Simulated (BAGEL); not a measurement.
# C2H2Cl2 (cis-1,2-Dichloroethene) at HF/6-31G(d) (density fitting with cc-pvqz-jkfit, spherical functions)

What is the vertical singlet–triplet gap of C2H2Cl2 (cis-1,2-Dichloroethene) at HF/6-31G* (density fitting with cc-pvqz-jkfit, spherical functions)? 

Program for the calculation: BAGEL 1.2.2.

2 further runs of the same task are left out: 2 set aside as unsound or not needed.

**Experimental background.**

From NIST CCCBDB, for the gas: dipole moment 1.9 D.

The runs below are set against these values where they give the same quantity.

## 1. Starting point

The species is C2H2Cl2 (6 atoms), meant as a singlet with charge 0. SMILES: `Cl/C=C\Cl`. The coordinates come from a PBE0-D4/def2-TZVP relaxation.

Bond lengths: Cl1–C2 1.705 Å, C2–C3 1.324 Å, C3–Cl4 1.705 Å, C2–H5 1.082 Å, C3–H6 1.082 Å. Angles: Cl1–C2–C3 124.9°, C2–C3–Cl4 124.9°, Cl1–C2–H5 114.8°, C3–C2–H5 120.4°, C2–C3–H6 120.4°, Cl4–C3–H6 114.8°.

## 2. The energy at HF/6-31G(d) (density fitting with cc-pvqz-jkfit, spherical functions)

File input.json:

```json
{ "bagel" : [

{
  "title" : "molecule",
  "basis" : "6-31gs.json",
  "df_basis" : "cc-pvqz-jkfit",
  "angstrom" : "true",
  "geometry" : [
    { "atom" : "Cl", "xyz" : [       0.715370,      -1.874620,      -0.448160 ] },
    { "atom" : "C", "xyz" : [       0.641760,      -0.223420,      -0.028920 ] },
    { "atom" : "C", "xyz" : [      -0.475600,       0.475660,       0.100770 ] },
    { "atom" : "Cl", "xyz" : [      -2.046720,      -0.146510,      -0.127570 ] },
    { "atom" : "H", "xyz" : [       1.602850,       0.246110,       0.133560 ] },
    { "atom" : "H", "xyz" : [      -0.437660,       1.522780,       0.370320 ] }
  ]
},

{ "title" : "hf" },

{ "title" : "print", "file" : "orbitals.molden", "orbitals" : "true" }

]}
```

The basis set 6-31G* is read from a file made from the Basis Set Exchange's data (not shown).

Started as:

```
$ BAGEL_NUM_THREADS=1 BAGEL input.json > input.out
```

Output:

```text
* using 1 threads per process

  ===============================================================
  ===============================================================

  *** Geometry ***

  { "atom" : "Cl", "xyz" : [      1.351853,     -3.542518,     -0.846900 ] },
  { "atom" : "C", "xyz" : [      1.212751,     -0.422203,     -0.054651 ] },
  { "atom" : "C", "xyz" : [     -0.898754,      0.898867,      0.190428 ] },
  { "atom" : "Cl", "xyz" : [     -3.867740,     -0.276864,     -0.241072 ] },
  { "atom" : "H", "xyz" : [      3.028948,      0.465080,      0.252392 ] },
  { "atom" : "H", "xyz" : [     -0.827058,      2.877637,      0.699803 ] },

  Number of auxiliary basis functions:      610

  Since a DF basis is specified, we compute 2- and 3-index integrals:
    o Being stored without compression. Storage requirement is 0.023 GB

  Number of basis functions:       68
  Number of electrons      :       48

    * METHOD: MOLECULE                             0.40

  *** RHF ***

  === Nuclear Repulsion ===
   186.1164050353

      * DIIS with orbital gradients will be used.

  === RHF iteration (6-31gs.json) ===
      0       -995.77269115          0.01014946           0.10
      1       -995.82061455          0.00281938           0.09
      2       -995.82489382          0.00119062           0.09
      3       -995.82563908          0.00028061           0.09
      4       -995.82569567          0.00008509           0.09
      5       -995.82570378          0.00002194           0.09
      6       -995.82570428          0.00000444           0.09
      7       -995.82570430          0.00000102           0.09
      8       -995.82570430          0.00000019           0.09
      9       -995.82570430          0.00000009           0.09
     10       -995.82570430          0.00000003           0.09
     11       -995.82570430          0.00000001           0.09
    * SCF iteration converged.

    * Permanent dipole moment:
           (   -0.481947,    -0.731638,    -0.208413) a.u.

    * METHOD: HF                                   1.29

    * METHOD: PRINT                                0.01

  ===============================================================
```

It took 1.9 s on 1 thread of Arm Neoverse V2, shared host.

## 3. The triplet, same level

File calc.json:

```json
{ "bagel" : [

{
  "title" : "molecule",
  "basis" : "6-31gs.json",
  "df_basis" : "cc-pvqz-jkfit",
  "angstrom" : true,
  "geometry" : [
    { "atom" : "Cl", "xyz" : [       0.715370,      -1.874620,      -0.448160 ] },
    { "atom" : "C", "xyz" : [       0.641760,      -0.223420,      -0.028920 ] },
    { "atom" : "C", "xyz" : [      -0.475600,       0.475660,       0.100770 ] },
    { "atom" : "Cl", "xyz" : [      -2.046720,      -0.146510,      -0.127570 ] },
    { "atom" : "H", "xyz" : [       1.602850,       0.246110,       0.133560 ] },
    { "atom" : "H", "xyz" : [      -0.437660,       1.522780,       0.370320 ] }
  ]
},

{
  "title" : "uhf",
  "nopen" : 2
},

{
  "title" : "print",
  "file" : "orbitals.molden",
  "orbitals" : true
}

]}
```

The basis set 6-31G* is read from a file made from the Basis Set Exchange's data (not shown).

Started as:

```
$ BAGEL_NUM_THREADS=1 BAGEL calc.json > calc.out
```

Output:

```text
* using 1 threads per process

  ===============================================================
  ===============================================================

  *** Geometry ***

  { "atom" : "Cl", "xyz" : [      1.351853,     -3.542518,     -0.846900 ] },
  { "atom" : "C", "xyz" : [      1.212751,     -0.422203,     -0.054651 ] },
  { "atom" : "C", "xyz" : [     -0.898754,      0.898867,      0.190428 ] },
  { "atom" : "Cl", "xyz" : [     -3.867740,     -0.276864,     -0.241072 ] },
  { "atom" : "H", "xyz" : [      3.028948,      0.465080,      0.252392 ] },
  { "atom" : "H", "xyz" : [     -0.827058,      2.877637,      0.699803 ] },

  Number of auxiliary basis functions:      610

  Since a DF basis is specified, we compute 2- and 3-index integrals:
    o Being stored without compression. Storage requirement is 0.023 GB

  Number of basis functions:       68
  Number of electrons      :       48

    * METHOD: MOLECULE                             0.39

  *** Open-shell HF ***

  === Nuclear Repulsion ===
   186.1164050353

      * DIIS with orbital gradients will be used.

  === UHF iteration (6-31gs.json) ===
      0       -995.63236849          0.01871090           0.19
      1       -995.68969968          0.00528644           0.19
      2       -995.69877735          0.00221460           0.19
      3       -995.70208712          0.00086099           0.19
      4       -995.70284369          0.00035063           0.19
      5       -995.70300424          0.00005846           0.19
      6       -995.70301371          0.00002166           0.19
      7       -995.70301637          0.00000768           0.19
      8       -995.70301774          0.00000290           0.19
      9       -995.70301823          0.00000173           0.19
     10       -995.70301846          0.00000082           0.19
     11       -995.70301850          0.00000025           0.20
     12       -995.70301850          0.00000008           0.19
     13       -995.70301850          0.00000003           0.19
     14       -995.70301850          0.00000001           0.19
    * SCF iteration converged.

    * S^2 (UHF) is 2.0279

    * Permanent dipole moment:
           (   -0.476166,    -0.722862,    -0.205913) a.u.

    * METHOD: UHF                                  3.04

    * METHOD: PRINT                                0.01

  ===============================================================
```

Wall time 3.6 s (1 thread of Arm Neoverse V2, shared host).

## 4. Summary of results

Level: HF/6-31G* (density fitting with cc-pvqz-jkfit, spherical functions).

| quantity | value |
| --- | --- |
| singlet: total energy | -995.82570 Eh |
| singlet: dipole moment | 2.29 D |
| singlet: HOMO energy | -9.94 eV |
| singlet: LUMO energy | 3.86 eV |
| singlet: HOMO–LUMO gap | 13.80 eV |
| triplet: total energy | -995.70302 Eh |
| triplet: dipole moment | 2.26 D |
| triplet: ⟨S²⟩ | 2.028 |
| vertical energy of the triplet above the singlet | 3.338 eV |

What this shows: At this shape the triplet lies 3.34 eV (322 kJ/mol) above the singlet. At HF/6-31G*: The measured dipole moment is 1.90 D (NIST CCCBDB); the computed value is 0.39 D (20 %) too high.
